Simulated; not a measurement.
For 2H MoSe2, LDA (PAW) gives:

```
Quantity                Value
-------------------  --------
lattice parameter a   3.248 Å
c axis length        12.742 Å
```

Q: What does PBE0-D4 (PAW) give for the same quantities?

A: 
- lattice constant a: 3.246 Å (is nearly the same)
- lattice parameter c: 12.760 Å (increases by 0.1 %)

For comparison: lattice constant a 3.289 Å (measured, 300 K, no zero-point or thermal correction; as tabulated in arXiv:1605.07067); lattice parameter c 12.927 Å (measured, 300 K, not corrected to a static lattice; as tabulated in arXiv:1605.07067).

Changes are worked out from the printed values.

Unless a cell is named, each level is at its own relaxed cell (LDA 19.40, PBE0-D4 19.40 Å³/atom).

The crystal itself was run without spin with LDA; a magnetic state was not tried in these runs.

Caveats: LDA has no dispersion term, unlike PBE0-D4, though it tends to give short spacings of layers, chains or molecules. The program's density-functional and Hartree–Fock values are scalar-relativistic unless marked +SOC, with PAW data made under PBE.
